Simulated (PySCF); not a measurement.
PySCF input (MN15/def2-TZVPD):

```python
from pyscf import gto, scf, dft

mol = gto.M(
    atom='''
    C    -0.08701136   -1.63727742    0.02176407
    C     0.65262971   -0.51621581    0.00122514
    C     0.01484235    0.73074242   -0.00951478
    H    -1.18730815   -1.67235484    0.03133492
    H     0.38144000   -2.62489794    0.03057446
    N    -0.38241372    1.83339395   -0.02039371
    ''',
    basis='def2-tzvpd',
    charge=-1,
    spin=0,
    verbose=4,
)

mf = dft.RKS(mol, xc='mn15').density_fit(auxbasis='def2-universal-jkfit')
mf.grids.level = 4
mf.conv_tol = 1e-9
mf.max_cycle = 100
mf.max_memory = 1500
mf.kernel()
if not mf.converged:
    mf = mf.newton()
    mf.kernel(mf.make_rdm1())
mf.analyze()
```

Output:

```
PySCF version 2.14.0

[INPUT] verbose = 4
[INPUT] num. atoms = 6
[INPUT] num. electrons = 28
[INPUT] charge = -1
[INPUT] spin (= nelec alpha-beta = 2S) = 0
[INPUT] symmetry False subgroup None
[INPUT] Mole.unit = angstrom
[INPUT] Symbol           X                Y                Z      unit          X                Y                Z       unit  Magmom
[INPUT]  1 C     -0.087011360000  -1.637277420000   0.021764070000 AA   -0.164427640126  -3.094005913734   0.041128131656 Bohr   0.0
[INPUT]  2 C      0.652629710000  -0.516215810000   0.001225140000 AA    1.233291412654  -0.975506502071   0.002315179064 Bohr   0.0
[INPUT]  3 C      0.014842350000   0.730742420000  -0.009514780000 AA    0.028047976545   1.380903041402  -0.017980328335 Bohr   0.0
[INPUT]  4 H     -1.187308150000  -1.672354840000   0.031334920000 AA   -2.243687228964  -3.160292630691   0.059214416935 Bohr   0.0
[INPUT]  5 H      0.381440000000  -2.624897940000   0.030574460000 AA    0.720817132954  -4.960338211535   0.057777355806 Bohr   0.0
[INPUT]  6 N     -0.382413720000   1.833393950000  -0.020393710000 AA   -0.722657197076   3.464612443935  -0.038538526564 Bohr   0.0

nuclear repulsion = 82.8211207000119
number of shells = 62
number of NR pGTOs = 230
number of NR cGTOs = 166
basis = def2-tzvpd
ecp = {}

******** <class 'pyscf.df.df_jk.DFRKS'> ********
method = DFRKS
initial guess = minao
damping factor = 0
level_shift factor = 0
DIIS = <class 'pyscf.scf.diis.CDIIS'>
diis_start_cycle = 1
diis_space = 8
diis_damp = 0
SCF conv_tol = 1e-09
SCF conv_tol_grad = None
SCF max_cycles = 100
direct_scf = False
XC library pyscf.dft.libxc version 7.1.2
    S. Lehtola, C. Steigemann, M. J. T. Oliveira, and M. A. L. Marques,  SoftwareX 7, 1–5 (2018)
XC functionals = mn15
    H. S. Yu, X. He, S. L. Li, and D. G. Truhlar,  Chem. Sci. 7, 5032–5051 (2016)
    H. S. Yu, X. He, S. L. Li, and D. G. Truhlar,  Chem. Sci. 7, 5032–5051 (2016)
radial grids:
    Treutler-Ahlrichs [JCP 102, 346 (1995); DOI:10.1063/1.469408] (M4) radial grids

becke partition: Becke, JCP 88, 2547 (1988); DOI:10.1063/1.454033
pruning grids: <function nwchem_prune>
grids dens level: 4
symmetrized grids: False
atomic radii adjust function: <function treutler_atomic_radii_adjust>
small_rho_cutoff = 0
Set gradient conv threshold to 3.16228e-05
Initial guess from minao.
tot grids = 145120
******** <class 'pyscf.df.df.DF'> ********
auxbasis = def2-universal-jkfit
init E= -170.414857129114
  HOMO = -0.233896225539535  LUMO = -0.0915294033460583  gap/eV = 3.87400
cycle= 1 E= -170.001628225921  delta_E= 0.413  |g|= 0.502  |ddm|= 2.77
  HOMO = 0.0491584087805919  LUMO = 0.193620938681367  gap/eV = 3.93103
[...]
cycle= 12 E= -170.078531440723  delta_E= -1.34e-10  |g|= 6.22e-06  |ddm|= 0.000382
  HOMO = -0.0375432999764946  LUMO = 0.182712342479905  gap/eV = 5.99346
Extra cycle  E= -170.078531440719  delta_E= 4.09e-12  |g|= 8.65e-06  |ddm|= 7.43e-05
converged SCF energy = -170.078531440719
**** SCF Summaries ****
Total Energy =                        -170.078531440718848
Nuclear Repulsion Energy =              82.821120700011946
One-electron Energy =                 -398.524815798786335
Two-electron Energy =                  145.625163658055556
Two-electron Coulomb Energy =          169.402070514395319
DFT Exchange-Correlation Energy =      -23.776906856339764
HOMO-LUMO gap [eV] =                     5.993461309964191
**** MO energy ****
MO #1   energy= -13.8823636743395  occ= 2
MO #2   energy= -9.87384742569724  occ= 2
MO #3   energy= -9.85677939047485  occ= 2
MO #4   energy= -9.82915592967348  occ= 2
MO #5   energy= -0.733893315996227 occ= 2
MO #6   energy= -0.609200481733186 occ= 2
MO #7   energy= -0.458275233584487 occ= 2
MO #8   energy= -0.307823374879696 occ= 2
MO #9   energy= -0.272153249596055 occ= 2
MO #10  energy= -0.216047586778373 occ= 2
MO #11  energy= -0.207038051225621 occ= 2
MO #12  energy= -0.181795855668265 occ= 2
MO #13  energy= -0.0985157992762922 occ= 2
MO #14  energy= -0.0375432999764946 occ= 2
MO #15  energy= 0.182712342479905  occ= 0
MO #16  energy= 0.192783309055554  occ= 0
MO #17  energy= 0.221717454812731  occ= 0
MO #18  energy= 0.231423539154573  occ= 0
MO #19  energy= 0.277012290647479  occ= 0
MO #20  energy= 0.291362440706118  occ= 0
MO #21  energy= 0.316208478368494  occ= 0
MO #22  energy= 0.31940538905201   occ= 0
MO #23  energy= 0.324007661127882  occ= 0
MO #24  energy= 0.329558870103022  occ= 0
MO #25  energy= 0.345066140988006  occ= 0
MO #26  energy= 0.352563501307351  occ= 0
MO #27  energy= 0.38889041599622   occ= 0
MO #28  energy= 0.397075658701674  occ= 0
MO #29  energy= 0.40519443457952   occ= 0
MO #30  energy= 0.417171885284397  occ= 0
MO #31  energy= 0.421472997286927  occ= 0
MO #32  energy= 0.428692253742652  occ= 0
MO #33  energy= 0.444653507225983  occ= 0
MO #34  energy= 0.447492620428255  occ= 0
MO #35  energy= 0.46698049339462   occ= 0
MO #36  energy= 0.494583944110357  occ= 0
MO #37  energy= 0.503492456938104  occ= 0
MO #38  energy= 0.518447800165476  occ= 0
MO #39  energy= 0.525863224031628  occ= 0
MO #40  energy= 0.549569387765053  occ= 0
MO #41  energy= 0.568466280002184  occ= 0
MO #42  energy= 0.570828374250035  occ= 0
MO #43  energy= 0.575651671859089  occ= 0
MO #44  energy= 0.589598246574602  occ= 0
MO #45  energy= 0.615149056607359  occ= 0
MO #46  energy= 0.62162334920319   occ= 0
MO #47  energy= 0.633790149429899  occ= 0
MO #48  energy= 0.657736354387033  occ= 0
MO #49  energy= 0.677562871167672  occ= 0
MO #50  energy= 0.698289476080585  occ= 0
MO #51  energy= 0.708797288420709  occ= 0
MO #52  energy= 0.730097529273304  occ= 0
MO #53  energy= 0.740782282336352  occ= 0
MO #54  energy= 0.744812549356007  occ= 0
MO #55  energy= 0.764196852878958  occ= 0
MO #56  energy= 0.766303135736562  occ= 0
MO #57  energy= 0.793426909912991  occ= 0
MO #58  energy= 0.819187757881406  occ= 0
MO #59  energy= 0.824586778744466  occ= 0
MO #60  energy= 0.87099083257131   occ= 0
MO #61  energy= 0.890468932613217  occ= 0
MO #62  energy= 0.913069945979159  occ= 0
MO #63  energy= 0.923024725053543  occ= 0
MO #64  energy= 0.937440333961479  occ= 0
MO #65  energy= 0.95747987125986   occ= 0
MO #66  energy= 0.966351051973026  occ= 0
MO #67  energy= 1.01023234136424   occ= 0
MO #68  energy= 1.01641608257543   occ= 0
MO #69  energy= 1.05106369011722   occ= 0
MO #70  energy= 1.05246944813859   occ= 0
MO #71  energy= 1.1230157122148    occ= 0
MO #72  energy= 1.13903742757146   occ= 0
MO #73  energy= 1.15895993718474   occ= 0
MO #74  energy= 1.18141601821564   occ= 0
MO #75  energy= 1.24289187057268   occ= 0
MO #76  energy= 1.25309100263201   occ= 0
MO #77  energy= 1.30816421141583   occ= 0
MO #78  energy= 1.38901480677739   occ= 0
MO #79  energy= 1.38909780213291   occ= 0
MO #80  energy= 1.41745756075494   occ= 0
MO #81  energy= 1.53010620923813   occ= 0
MO #82  energy= 1.54148350937243   occ= 0
MO #83  energy= 1.63223824021521   occ= 0
MO #84  energy= 1.67916366751143   occ= 0
MO #85  energy= 1.68072819813655   occ= 0
MO #86  energy= 1.70005414883043   occ= 0
MO #87  energy= 1.7323181468127    occ= 0
MO #88  energy= 1.78489462669811   occ= 0
MO #89  energy= 1.85110473324235   occ= 0
MO #90  energy= 1.89946518510003   occ= 0
MO #91  energy= 1.9251561486733    occ= 0
MO #92  energy= 1.98402374238122   occ= 0
MO #93  energy= 2.01589753372194   occ= 0
MO #94  energy= 2.01787984978849   occ= 0
MO #95  energy= 2.05281221987046   occ= 0
MO #96  energy= 2.06903594819151   occ= 0
MO #97  energy= 2.11032018070996   occ= 0
MO #98  energy= 2.11996556149028   occ= 0
MO #99  energy= 2.18822045416242   occ= 0
MO #100 energy= 2.22303939573063   occ= 0
MO #101 energy= 2.22997773061961   occ= 0
MO #102 energy= 2.26352244708271   occ= 0
MO #103 energy= 2.38609602459496   occ= 0
MO #104 energy= 2.43697787988284   occ= 0
MO #105 energy= 2.56329398800669   occ= 0
MO #106 energy= 2.58632824281372   occ= 0
MO #107 energy= 2.65665928257353   occ= 0
```
